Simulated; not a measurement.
**wB97X/def2-TZVPP run of CH3Cl (chloromethane)**

What is the vertical ionisation energy of CH3Cl (chloromethane) at wB97X/def2-TZVPP? 

Program for the calculation: unnamed code.

44 further runs of the same task are left out: 44 set aside as unsound or not needed.

**What was measured.**

NIST CCCBDB quotes, for the gas: vertical ionisation energy 11.29 eV.

How close the calculation comes is told below.

### Step 1. The system as given

CH3Cl: 5 atoms, total charge 0, spin state singlet. As SMILES, `CCl`. The coordinates come from a PBE0-D4/def2-TZVP relaxation.

Bond lengths: C1–Cl2 1.773 Å, C1–H3 1.087 Å, C1–H4 1.088 Å, C1–H5 1.088 Å. Angles: Cl2–C1–H3 108.7°, Cl2–C1–H4 108.7°, Cl2–C1–H5 108.6°, H3–C1–H4 110.3°, H3–C1–H5 110.3°, H4–C1–H5 110.3°.

### Step 2. A single-point energy at wB97X/def2-TZVPP

File input.yaml:

```yaml
crystal:
  periodic: [false, false, false]
  atoms:
    - symbol: C
      position_ang: [-0.120900, 0.010000, 0.051300]
    - symbol: Cl
      position_ang: [1.469400, -0.290800, -0.672500]
    - symbol: H
      position_ang: [-0.284800, -0.715400, 0.844700]
    - symbol: H
      position_ang: [-0.880000, -0.097100, -0.720100]
    - symbol: H
      position_ang: [-0.133800, 1.019700, 0.455100]
basis:
  gaussian:
    orbitals: def2-TZVPP
hamiltonian:
  xc: {name: wB97X}
accuracy: high
output:
  orbitals: {seedname: orbitals}
```

Started as:

```console
$ dft run input.yaml --threads 1 --pin off --max-ram 3480MiB --events-out events.jsonl --progress --plain --runs-dir runs
```

The log of the run:

```text
Warning: RAYON_NUM_THREADS=1 ignored (pool sized by the plan → 1); use --threads N
Functional definition: wB97X
  name "wB97X"
  parameter omega = 0.3/bohr
  parameter cx = 0.157706
  parameter cx1 = 0.726479
  parameter cx2 = 1.04760
  parameter cx3 = -5.70635
  parameter cx4 = 13.2794
  parameter css1 = -4.33879
  parameter css2 = 18.2308
  parameter css3 = -31.7430
  parameter css4 = 17.2901
  parameter cos1 = 2.37031
  parameter cos2 = -11.3995
  parameter cos3 = 6.58405
  parameter cos4 = -3.78132
  exchange = spin_sum(e_x_unif_sr(omega)*poly(b97_u_x, 1 - cx, cx1, cx2, cx3, cx4)) + cx*exact_x_sr(omega)
      + exact_x_lr(omega)
  correlation = spin_sum(e_c_pw_same_spin*poly(b97_u_same, 1, css1, css2, css3, css4))
      + integral(e_c_pw_opposite_spin*poly(b97_u_opposite, 1, cos1, cos2, cos3, cos4))
1908 factors; integrals over basis functions are off by at most 4.0e-9 eV
272 factors; integrals over basis functions are off by at most 1.4e-9 eV
mean field evaluation 1: about -13608.3030 eV, gradient 1.9e1 eV
mean field evaluation 2: about -13608.8116 eV, gradient 1.2e1 eV
mean field evaluation 4: about -13609.1128 eV, gradient 5.0e-1 eV
mean field evaluation 8: about -13609.1153 eV, gradient 1.9e-2 eV
mean field evaluation 16: about -13609.1153 eV, gradient 5.0e-6 eV
mean field -13609.11527867 eV, -500.1257619016 hartree, gradient 1.7e-8 eV, S^2 0.000000; 0 other end points of the search recorded, 0 dependent functions left out
reference -13609.11527631 eV, -500.1257618146 hartree; 13, 13 occupied and 102, 102 virtual orbitals, 1908 factors
Total energy: -13609.11527631 eV, -500.1257618146 hartree
```

Wall time 15 s (1 thread of Arm Neoverse V2, shared host); peak memory 0.41 GiB.

### Step 3. The doublet cation, same level

File job.yaml:

```yaml
crystal:
  periodic: [false, false, false]
  atoms:
    - {symbol: C, position_ang: [-0.120900, 0.010000, 0.051300]}
    - {symbol: Cl, position_ang: [1.469400, -0.290800, -0.672500]}
    - {symbol: H, position_ang: [-0.284800, -0.715400, 0.844700]}
    - {symbol: H, position_ang: [-0.880000, -0.097100, -0.720100]}
    - {symbol: H, position_ang: [-0.133800, 1.019700, 0.455100]}
basis:
  gaussian:
    orbitals: def2-TZVPP
total_charge: 1
magnetization:
  spin_polarized: true
  initial_magnetization: 1
hamiltonian:
  xc: {name: wB97X}
accuracy: high
output: {orbitals: {seedname: orbitals}}
```

Started as:

```console
$ dft run job.yaml --threads 1 --pin off --max-ram 3480MiB --events-out events.jsonl --progress --plain --runs-dir runs
```

The log of the run, shortened:

```text
Warning: RAYON_NUM_THREADS=1 ignored (pool sized by the plan → 1); use --threads N
[... 2 set-up lines as earlier in the session ...]
[...]
      + exact_x_lr(omega)
[...]
      + integral(e_c_pw_opposite_spin*poly(b97_u_opposite, 1, cos1, cos2, cos3, cos4))
1908 factors; integrals over basis functions are off by at most 4.0e-9 eV
272 factors; integrals over basis functions are off by at most 1.4e-9 eV
[...]
mean field -13597.80747107 eV, -499.7102076369 hartree, gradient 1.4e-8 eV, S^2 0.754296; 2 other end points of the search recorded, 0 dependent functions left out
reference -13597.80746875 eV, -499.7102075516 hartree; 13, 12 occupied and 102, 103 virtual orbitals, 1908 factors
Total energy: -13597.80746875 eV, -499.7102075516 hartree
```

It took 6.7 min on 1 thread of Arm Neoverse V2, shared host; peak memory 0.66 GiB.

### Step 4. Results

Level: wB97X/def2-TZVPP.

| quantity | value |
| --- | --- |
| singlet CH3Cl: total energy | -500.12576 Eh |
| singlet CH3Cl: HOMO energy | -10.91 eV |
| singlet CH3Cl: LUMO energy | 3.11 eV |
| singlet CH3Cl: HOMO–LUMO gap | 14.02 eV |
| doublet cation: total energy | -499.71021 Eh |
| doublet cation: HOMO energy (highest over α and β) | -19.35 eV |
| doublet cation: LUMO energy (lowest over α and β) | -11.68 eV |
| doublet cation: ⟨S²⟩ | 0.754 |
| vertical ionisation energy (to the doublet cation) | 11.308 eV |

**Reading.** The vertical ionisation energy comes to 11.31 eV (261 kcal/mol). The negative HOMO energy of the first species, 10.91 eV, lies 0.40 eV below that difference. The measured vertical value is 11.29 eV (NIST CCCBDB): this level is 0.02 eV (0.2 %) too high.
